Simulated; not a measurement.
# SiH₄+ (doublet): correlated methods under varied settings at distance Si1–H3 = 4.151 Å

Aim: run SiH₄+ (doublet) at one geometry under a spread of methods and options, and see what each costs and gives.

Computed with an electronic-structure code, Gaussian basis. Level: the settings change from run to run.

19 further runs of the same task are left out: 14 that didn't finish, 5 set aside as unsound or not needed.

### Step 1. What is computed

The geometry derives from a PBE0/def2-TZVP stationary point (not a proven minimum). One bond is set to the value named and the two fragments are kept rigid.

5 atoms, charge 1, spin multiplicity 2.

Atoms are counted from 1 here; the program's logs count them from 0.

Bond lengths: Si1–H2 1.538 Å, Si1–H4 1.538 Å, Si1–H5 1.538 Å. Angles: H2–Si1–H4 90.0°, H2–Si1–H5 180.0°, H4–Si1–H5 90.0°.

### Step 2. CASCI(3,2)/6-31G

in.yaml

```yaml
crystal:
  periodic: [false, false, false]
  atoms:
    - {symbol: Si, position_ang: [0.000898, 0.057803, -0.058172]}
    - {symbol: H, position_ang: [-0.010268, 1.148662, 1.025608]}
    - {symbol: H, position_ang: [-0.044568, -2.867885, 2.886158]}
    - {symbol: H, position_ang: [0.017741, 1.141633, -1.148907]}
    - {symbol: H, position_ang: [0.012064, -1.033055, -1.141951]}
basis:
  gaussian: {orbitals: 6-31G}
total_charge: 1
magnetization: {spin_polarized: false, initial_magnetization: 1}
correlation: {active_space: {window: {electrons: 3, orbitals: 2}, fixed_orbitals: true}}
output: {forces: true}
```

Launch:

```sh
> dft run in.yaml --threads 1 --pin off --events-out ev --progress --plain --max-ram 2393MiB
```

The log of the run:

```text
Functional definition: HF
  name "HF"
  cite "Fock, Z. Phys. 61, 126 (1930) doi:10.1007/BF01340294"
  parent pbe
  exchange = exact_x
  correlation = 0
269 factors; integrals over basis functions are off by at most 2.1e-4 eV
mean field evaluation 1: about -7904.2005 eV, gradient 9.1e0 eV
mean field evaluation 2: about -7904.2056 eV, gradient 9.0e0 eV
mean field evaluation 4: about -7910.5837 eV, gradient 7.9e0 eV
mean field evaluation 8: about -7911.0020 eV, gradient 4.1e-1 eV
mean field evaluation 16: about -7904.2005 eV, gradient 9.1e0 eV
mean field evaluation 32: about -7910.8023 eV, gradient 4.1e0 eV
mean field -7911.00407241 eV, -290.7240373898 hartree, gradient 2.3e-6 eV, S^2 0.750000; 4 other end points of the search recorded, 0 dependent functions left out
reference -7911.00407241 eV, -290.7240373898 hartree; 9, 8 occupied and 12, 13 virtual orbitals, 269 factors
state -7911.00407241 eV, -290.7240373898 hartree
the calculation of the forces begins
Total energy: -7911.00407241 eV, -290.7240373898 hartree
Atom 0 at     0.000898     0.057803    -0.058172 Å, force     0.043541     2.801815    -2.819667 eV/Å
Atom 1 at    -0.010268     1.148662     1.025608 Å, force    -0.011782    -1.911563     0.533053 eV/Å
Atom 2 at    -0.044568    -2.867885     2.886158 Å, force     0.000122     0.007837    -0.007887 eV/Å
Atom 3 at     0.017741     1.141633    -1.148907 Å, force    -0.005863    -0.377297     0.379701 eV/Å
Atom 4 at     0.012064    -1.033055    -1.141951 Å, force    -0.026018    -0.520792     1.914799 eV/Å
Dipole moment:    -0.000139    -0.008944     0.009001 e Å
```

It took 0.21 s on 1 thread of Intel Xeon 6975P-C, shared host.

From the report: 2 determinants; active occupations 2.00, 1.00. With so small a space the active step adds no correlation: the energy is the mean field's.

### Step 3. CCSD(T) on ROHF/6-31G

in.yaml: that of step 2 with these lines changed.

```diff
@@ -12,3 +12,5 @@
 magnetization: {spin_polarized: false, initial_magnetization: 1}
-correlation: {active_space: {window: {electrons: 3, orbitals: 2}, fixed_orbitals: true}}
+correlation: {method: ccsd_t, electrons: valence}
+accuracy: high
+scf: {lower_state_search: off}
 output: {forces: true}
```

The command is unchanged.

The log of the run, shortened:

```text
Functional definition: HF
  name "HF"
  cite "Fock, Z. Phys. 61, 126 (1930) doi:10.1007/BF01340294"
  parent pbe
[...]
458 factors; integrals over basis functions are off by at most 3.8e-9 eV
[...]
mean field -7911.00411153 eV, -290.7240388275 hartree, gradient 5.5e-9 eV, S^2 0.750000; 0 other end points of the search recorded, 0 dependent functions left out
5 core orbitals not correlated: weight in the atoms' cores, before any rotation towards them, 1.000 or more for the frozen orbitals, at most 0.000 for the correlated occupied ones
reference -7911.00411153 eV, -290.7240388275 hartree; 4, 3 occupied and 12, 13 virtual orbitals, 458 factors
second order -1.40647032 eV of doubles, -0.00000366 eV of singles
cycle   1  -1.81366894 eV  change   -4.1e-1 eV  update   5.9e-2
[...]
cycle  23  -2.05682415 eV  change  -3.8e-10 eV  update  5.1e-10
perturbative correction -0.01915160 eV, -0.0007038085 hartree
[...]
Total energy: -7913.08008728 eV, -290.8003295294 hartree
Atom 0 at     0.000898     0.057803    -0.058172 Å, force     0.032437     2.087299    -2.100599 eV/Å
Atom 1 at    -0.010268     1.148662     1.025608 Å, force    -0.013357    -1.277575     0.781651 eV/Å
Atom 2 at    -0.044568    -2.867885     2.886158 Å, force     0.000135     0.008696    -0.008751 eV/Å
Atom 3 at     0.017741     1.141633    -1.148907 Å, force    -0.000698    -0.044939     0.045225 eV/Å
Atom 4 at     0.012064    -1.033055    -1.141951 Å, force    -0.018517    -0.773482     1.282474 eV/Å
Dipole moment:     0.000287     0.018463    -0.018580 e Å
Checks for a lower state left out: starts, cluster_reference, orbital_swaps, neighbouring_geometries, increment
```

It took 0.48 s on 1 thread of Intel Xeon 6975P-C, shared host.

From the report: correlation -2.0760 eV; T1 0.008; largest double amplitude 0.10.

### Step 4. MRCISD+Q(3,2)/6-31G

in.yaml: that of step 3 with these lines changed.

```diff
@@ -12,5 +12,3 @@
 magnetization: {spin_polarized: false, initial_magnetization: 1}
-correlation: {method: ccsd_t, electrons: valence}
+correlation: {method: fic_mrcisd_q, electrons: valence, active_space: {window: {electrons: 3, orbitals: 2}}}
 accuracy: high
-scf: {lower_state_search: off}
-output: {forces: true}
```

The command is unchanged.

The log of the run, shortened:

```text
Functional definition: HF
  name "HF"
  cite "Fock, Z. Phys. 61, 126 (1930) doi:10.1007/BF01340294"
  parent pbe
[...]
458 factors; integrals over basis functions are off by at most 3.8e-9 eV
[...]
mean field -7911.00411153 eV, -290.7240388275 hartree, gradient 5.5e-9 eV, S^2 0.750000; 4 other end points of the search recorded, 0 dependent functions left out
reference -7911.00411153 eV, -290.7240388275 hartree; 9, 8 occupied and 12, 13 virtual orbitals, 458 factors
state -7911.00411153 eV, -290.7240388275 hartree
contracted CI cycle   1: correlation 0.00000000 eV, 0.0000000000 hartree, residual 8.80e0 eV
contracted CI cycle   2: correlation -1.88760643 eV, -0.0693682568 hartree, residual 1.83e0 eV
contracted CI cycle   3: correlation -1.98168741 eV, -0.0728256690 hartree, residual 5.06e-1 eV
contracted CI cycle   4: correlation -1.98811420 eV, -0.0730618492 hartree, residual 1.70e-1 eV
[...]
contracted CI cycle   7: correlation -1.98901667 eV, -0.0730950143 hartree, residual 8.03e-3 eV
contracted CI cycle   8: correlation -1.98901826 eV, -0.0730950728 hartree, residual 2.17e-3 eV
contracted CI cycle   9: correlation -1.98901841 eV, -0.0730950782 hartree, residual 8.70e-4 eV
contracted CI cycle  10: correlation -1.98901843 eV, -0.0730950790 hartree, residual 4.10e-4 eV
contracted CI cycle  11: correlation -1.98901843 eV, -0.0730950791 hartree, residual 1.27e-4 eV
contracted CI cycle  12: correlation -1.98901843 eV, -0.0730950791 hartree, residual 4.34e-5 eV
contracted CI cycle  13: correlation -1.98901843 eV, -0.0730950791 hartree, residual 1.15e-5 eV
contracted CI cycle  14: correlation -1.98901843 eV, -0.0730950791 hartree, residual 3.84e-6 eV
contracted CI cycle  15: correlation -1.98901843 eV, -0.0730950791 hartree, residual 9.79e-7 eV
state -7911.00411153 eV, -290.7240388275 hartree; corrected -7913.12270231 eV, -290.8018956026 hartree
WARN: 1 active orbitals are nearly empty or full. The corrections depend on them more than the energy does, and are more stable in an active space without them
Total energy: -7913.12270231 eV, -290.8018956026 hartree
```

Wall time 0.33 s (1 thread of Intel Xeon 6975P-C, shared host).

From the report: 2 determinants; active occupations 2.00, 1.00. The report marks this result as in doubt.

### Step 5. CASCI(3,6)/cc-pVDZ

in.yaml: that of step 4 with these lines changed.

```diff
@@ -9,6 +9,6 @@
 basis:
-  gaussian: {orbitals: 6-31G}
+  gaussian: {orbitals: cc-pVDZ}
 total_charge: 1
 magnetization: {spin_polarized: false, initial_magnetization: 1}
-correlation: {method: fic_mrcisd_q, electrons: valence, active_space: {window: {electrons: 3, orbitals: 2}}}
-accuracy: high
+correlation: {active_space: {window: {electrons: 3, orbitals: 6}, fixed_orbitals: true}}
+output: {forces: true}
```

Launched as before.

The log of the run, shortened:

```text
Functional definition: HF
  name "HF"
  cite "Fock, Z. Phys. 61, 126 (1930) doi:10.1007/BF01340294"
  parent pbe
[...]
355 factors; integrals over basis functions are off by at most 1.2e-3 eV
[...]
mean field -7912.51289042 eV, -290.7794854290 hartree, gradient 9.5e-7 eV, S^2 0.750000; 4 other end points of the search recorded, 0 dependent functions left out
reference -7912.51289042 eV, -290.7794854290 hartree; 9, 8 occupied and 29, 30 virtual orbitals, 355 factors
state -7912.63793860 eV, -290.7840808648 hartree
[...]
Total energy: -7912.63793860 eV, -290.7840808648 hartree
Atom 0 at     0.000898     0.057803    -0.058172 Å, force     0.044594     2.869608    -2.887892 eV/Å
Atom 1 at    -0.010268     1.148662     1.025608 Å, force    -0.011658    -1.928002     0.520188 eV/Å
Atom 2 at    -0.044568    -2.867885     2.886158 Å, force     0.000175     0.011249    -0.011320 eV/Å
Atom 3 at     0.017741     1.141633    -1.148907 Å, force    -0.006916    -0.445035     0.447871 eV/Å
Atom 4 at     0.012064    -1.033055    -1.141951 Å, force    -0.026195    -0.507820     1.931154 eV/Å
Dipole moment:    -0.000468    -0.030146     0.030338 e Å
```

Wall time 0.24 s (1 thread of Intel Xeon 6975P-C, shared host).

From the report: 32 determinants; active occupations 1.99, 1.00, 0.01, 0.00, 0.00, 0.00.

### Step 6. CCSD on ROHF/def2-mTZVP

in.yaml: that of step 5 with these lines changed.

```diff
@@ -9,6 +9,6 @@
 basis:
-  gaussian: {orbitals: cc-pVDZ}
+  gaussian: {orbitals: def2-mTZVP}
 total_charge: 1
 magnetization: {spin_polarized: false, initial_magnetization: 1}
-correlation: {active_space: {window: {electrons: 3, orbitals: 6}, fixed_orbitals: true}}
-output: {forces: true}
+correlation: {method: ccsd, electrons: all}
+scf: {omitted_lower_state_checks: [cluster_reference]}
```

Same command.

The log of the run, shortened:

```text
Functional definition: HF
  name "HF"
  cite "Fock, Z. Phys. 61, 126 (1930) doi:10.1007/BF01340294"
  parent pbe
[...]
329 factors; integrals over basis functions are off by at most 7.7e-4 eV
[...]
mean field -7912.39774631 eV, -290.7752539612 hartree, gradient 9.2e-7 eV, S^2 0.750000; 4 other end points of the search recorded, 0 dependent functions left out
reference -7912.39774631 eV, -290.7752539612 hartree; 9, 8 occupied and 25, 26 virtual orbitals, 329 factors
second order -2.83756858 eV of doubles, -0.00000526 eV of singles
cycle   1  -3.26780950 eV  change   -4.3e-1 eV  update   6.1e-2
[...]
cycle   9  -3.52076849 eV  change    1.5e-5 eV  update   9.9e-6
Total energy: -7915.91851480 eV, -290.9046398166 hartree
Checks for a lower state left out: cluster_reference
```

Wall time 0.36 s (1 thread of Intel Xeon 6975P-C, shared host).

From the report: correlation -3.5208 eV; T1 0.010; largest double amplitude 0.10.

### Step 7. MRCISD+Q(relaxed)(3,5)/6-31G

in.yaml: that of step 6 with these lines changed.

```diff
@@ -9,6 +9,7 @@
 basis:
-  gaussian: {orbitals: def2-mTZVP}
+  gaussian: {orbitals: 6-31G, point_charges: [{charge: 1.00, position_ang: [4.082, 0.096, 0.461]}]}
 total_charge: 1
 magnetization: {spin_polarized: false, initial_magnetization: 1}
-correlation: {method: ccsd, electrons: all}
-scf: {omitted_lower_state_checks: [cluster_reference]}
+correlation: {method: fic_mrcisd_q_relaxed, electrons: all, active_space: {window: {electrons: 3, orbitals: 5}}}
+accuracy: high
+scf: {lower_state_search: off}
```

The command is unchanged.

The log of the run, shortened:

```text
Functional definition: HF
  name "HF"
  cite "Fock, Z. Phys. 61, 126 (1930) doi:10.1007/BF01340294"
  parent pbe
[...]
458 factors; integrals over basis functions are off by at most 2.8e-9 eV
[...]
mean field -7907.44648790 eV, -290.5932985706 hartree, gradient 2.6e-8 eV, S^2 0.750000; 0 other end points of the search recorded, 0 dependent functions left out
reference -7907.44648790 eV, -290.5932985706 hartree; 9, 8 occupied and 12, 13 virtual orbitals, 458 factors
state -7907.97974648 eV, -290.6128954619 hartree
contracted CI cycle   1: correlation 0.00000000 eV, 0.0000000000 hartree, residual 8.96e0 eV
contracted CI cycle   2: correlation -1.47152136 eV, -0.0540774125 hartree, residual 2.74e0 eV
contracted CI cycle   3: correlation -1.58322400 eV, -0.0581824088 hartree, residual 8.15e-1 eV
contracted CI cycle   4: correlation -1.59385994 eV, -0.0585732725 hartree, residual 2.57e-1 eV
[...]
contracted CI cycle   8: correlation -1.59565792 eV, -0.0586393470 hartree, residual 8.53e-3 eV
contracted CI cycle   9: correlation -1.59565955 eV, -0.0586394070 hartree, residual 3.84e-3 eV
contracted CI cycle  10: correlation -1.59565989 eV, -0.0586394193 hartree, residual 1.56e-3 eV
contracted CI cycle  11: correlation -1.59565993 eV, -0.0586394208 hartree, residual 5.22e-4 eV
contracted CI cycle  12: correlation -1.59565993 eV, -0.0586394210 hartree, residual 2.37e-4 eV
contracted CI cycle  13: correlation -1.59565994 eV, -0.0586394210 hartree, residual 1.04e-4 eV
contracted CI cycle  14: correlation -1.59565994 eV, -0.0586394211 hartree, residual 4.43e-5 eV
contracted CI cycle  15: correlation -1.59565994 eV, -0.0586394211 hartree, residual 1.89e-5 eV
state -7907.97974648 eV, -290.6128954619 hartree; corrected -7909.65892861 eV, -290.6746042670 hartree
Total energy: -7909.65892861 eV, -290.6746042670 hartree
Checks for a lower state left out: stability, starts, cluster_reference, orbital_swaps, neighbouring_geometries, increment
```

Run time: 0.54 s. Hardware: 1 thread of Intel Xeon 6975P-C, shared host.

From the report: 50 determinants; active occupations 1.97, 1.00, 0.03, 0.00, 0.00.

### Step 8. BCCD/6-31G*

in.yaml

```yaml
crystal:
  periodic: [false, false, false]
  atoms:
    - {symbol: Si, position_ang: [0.000898, 0.057803, -0.058172]}
    - {symbol: H, position_ang: [-0.010268, 1.148662, 1.025608]}
    - {symbol: H, position_ang: [-0.044568, -2.867885, 2.886158]}
    - {symbol: H, position_ang: [0.017741, 1.141633, -1.148907]}
    - {symbol: H, position_ang: [0.012064, -1.033055, -1.141951]}
basis:
  gaussian: {orbitals: "6-31G*"}
total_charge: 1
magnetization: {spin_polarized: false, initial_magnetization: 1}
hamiltonian: {xc: {name: PBE0}}
correlation: {method: bccd, electrons: all}
scf: {omitted_lower_state_checks: [cluster_reference]}
output: {forces: true}
```

The command is unchanged.

The log of the run, shortened:

```text
Functional definition: PBE0
  name "PBE0"
  cite "Adamo & Barone, J. Chem. Phys. 110, 6158 (1999) doi:10.1063/1.478522"
  cite "Perdew, Burke & Ernzerhof, Phys. Rev. Lett. 77, 3865 (1996) doi:10.1103/PhysRevLett.77.3865"
  parent pbe
[...]
294 factors; integrals over basis functions are off by at most 1.0e-3 eV
[...]
mean field -7924.59420687 eV, -291.2234656195 hartree, gradient 1.9e-6 eV, S^2 0.750000; 4 other end points of the search recorded, 0 dependent functions left out
reference -7911.73386462 eV, -290.7508567591 hartree; 9, 8 occupied and 18, 19 virtual orbitals, 294 factors
second order -2.29628240 eV of doubles, -0.14699185 eV of singles
cycle   1  -2.82061587 eV  change   -3.8e-1 eV  update   5.6e-2
[...]
cycle  12  -3.02457696 eV  change    8.4e-8 eV  update   3.2e-7
[...]
Total energy: -7914.75844159 eV, -290.8620079124 hartree
Atom 0 at     0.000898     0.057803    -0.058172 Å, force     0.041174     2.649485    -2.666367 eV/Å
Atom 1 at    -0.010268     1.148662     1.025608 Å, force    -0.011098    -1.620485     0.537996 eV/Å
Atom 2 at    -0.044568    -2.867885     2.886158 Å, force     0.000167     0.010716    -0.010784 eV/Å
Atom 3 at     0.017741     1.141633    -1.148907 Å, force    -0.007958    -0.512108     0.515371 eV/Å
Atom 4 at     0.012064    -1.033055    -1.141951 Å, force    -0.022284    -0.527607     1.623783 eV/Å
Dipole moment:    -0.000044    -0.002825     0.002843 e Å
Checks for a lower state left out: cluster_reference
```

It took 2.1 s on 1 thread of Intel Xeon 6975P-C, shared host.

From the report: correlation -3.0246 eV; largest double amplitude 0.10.

### Step 9. NEVPT4(SD)(7,7)/6-31G

in.yaml: that of step 8 with these lines changed.

```diff
@@ -9,8 +9,6 @@
 basis:
-  gaussian: {orbitals: "6-31G*"}
+  gaussian: {orbitals: 6-31G}
 total_charge: 1
 magnetization: {spin_polarized: false, initial_magnetization: 1}
-hamiltonian: {xc: {name: PBE0}}
-correlation: {method: bccd, electrons: all}
-scf: {omitted_lower_state_checks: [cluster_reference]}
-output: {forces: true}
+correlation: {method: fic_nevpt4_sd, electrons: outside_noble_gas, active_space: {window: {electrons: 7, orbitals: 7}}}
+scf: {lower_state_search: off}
```

Launched as before.

The log of the run, shortened:

```text
Functional definition: HF
  name "HF"
  cite "Fock, Z. Phys. 61, 126 (1930) doi:10.1007/BF01340294"
  parent pbe
[...]
269 factors; integrals over basis functions are off by at most 2.1e-4 eV
[...]
mean field -7911.00407241 eV, -290.7240373898 hartree, gradient 2.3e-6 eV, S^2 0.750000; 0 other end points of the search recorded, 0 dependent functions left out
reference -7911.00407241 eV, -290.7240373898 hartree; 9, 8 occupied and 12, 13 virtual orbitals, 269 factors
state -7912.69069121 eV, -290.7860194874 hartree
state -7912.69069121 eV, -290.7860194874 hartree; corrected -7913.06016581 eV, -290.7995974286 hartree
Total energy: -7913.06016581 eV, -290.7995974286 hartree
Checks for a lower state left out: stability, starts, cluster_reference, orbital_swaps, neighbouring_geometries, increment
```

It took 2.3 s on 1 thread of Intel Xeon 6975P-C, shared host.

From the report: 625 determinants; active occupations 1.98, 1.95, 1.95, 1.00, 0.07, 0.03, 0.02.

### Step 10. CCSDT/6-31G

in.yaml: that of step 9 with these lines changed.

```diff
@@ -11,4 +11,5 @@
 total_charge: 1
-magnetization: {spin_polarized: false, initial_magnetization: 1}
-correlation: {method: fic_nevpt4_sd, electrons: outside_noble_gas, active_space: {window: {electrons: 7, orbitals: 7}}}
-scf: {lower_state_search: off}
+magnetization: {spin_polarized: true, initial_magnetization: 1}
+hamiltonian: {xc: {name: PBE}}
+correlation: {method: ccsdt, electrons: valence, diis_vectors: 1}
+accuracy: high
```

Same command.

The log of the run, shortened:

```text
Functional definition: PBE
  name "PBE"
  cite "Perdew, Burke & Ernzerhof, Phys. Rev. Lett. 77, 3865 (1996) doi:10.1103/PhysRevLett.77.3865"
  parent pbe
[...]
458 factors; integrals over basis functions are off by at most 3.8e-9 eV
[...]
mean field -7923.29515947 eV, -291.1757265084 hartree, gradient 7.6e-9 eV, S^2 0.750017; 9 other end points of the search recorded, 0 dependent functions left out
5 core orbitals not correlated: weight in the atoms' cores, before any rotation towards them, 1.000 or more for the frozen orbitals, at most 0.000 for the correlated occupied ones
reference -7910.46913860 eV, -290.7043789349 hartree; 4, 3 occupied and 12, 13 virtual orbitals, 458 factors
second order -1.49212319 eV of doubles, -0.35115516 eV of singles
cycle   1  -2.27110880 eV  change   -4.4e-1 eV  update   7.0e-2
[...]
cycle  42  -2.55524596 eV  change  -2.5e-11 eV  update  7.1e-10
Total energy: -7913.02438456 eV, -290.7982824919 hartree
```

Wall time 6 s (1 thread of Intel Xeon 6975P-C, shared host).

From the report: ⟨S²⟩ of the determinant 0.750 (pure doublet: 0.75); correlation -2.5552 eV; T1 0.060; largest double amplitude 0.10. The orbitals are Kohn-Sham ones, so correlation energy and T1 don't compare with those on Hartree-Fock orbitals.

### Step 11. All runs side by side

Where basis and cores are those of an earlier FCI/6-31G run (-7913.0907 eV), and the state is the same kind, the miss against it is given. † marks a result that the program doubts.

```
                                               level         correlated  functions  energy (eV)  from FCI (meV)    time
                                    CASCI(3,2)/6-31G                            21   -7911.0041          2086.6  0.21 s
                               CCSD(T) on ROHF/6-31G            valence         21   -7913.0801            10.6  0.48 s
                               MRCISD+Q(3,2)/6-31G †            valence         21   -7913.1227                  0.33 s
                                  CASCI(3,6)/cc-pVDZ                            38   -7912.6379                  0.24 s
                             CCSD on ROHF/def2-mTZVP                all         34   -7915.9185                  0.36 s
MRCISD+Q(relaxed)(3,5)/6-31G (beside a point charge)                all         21   -7909.6589                  0.54 s
                      BCCD/6-31G* (on PBE0 orbitals)                all         27   -7914.7584                   2.1 s
                               NEVPT4(SD)(7,7)/6-31G  outside noble gas         21   -7913.0602            30.5   2.3 s
                       CCSDT/6-31G (on PBE orbitals)            valence         21   -7913.0244            66.3     6 s
```

### Step 12. Results

| quantity | value |
| --- | --- |
| runs | 9 |
| quickest | CASCI(3,2)/6-31G, 0.21 s |
| slowest | CCSDT/6-31G (on PBE orbitals), 6 s |

In words: Total energies in different bases, with other cores or another treatment of relativity can't be set against each other. CCSDT/6-31G (on PBE orbitals) took 29 times as long as CASCI(3,2)/6-31G; the jobs differ in more than the method. Among the correlated runs with a miss given, it spans +11 to +66 meV. Hartree-Fock, CASSCF and CASCI lack dynamic correlation by design. Cores frozen from Kohn-Sham orbitals shift the total energy.
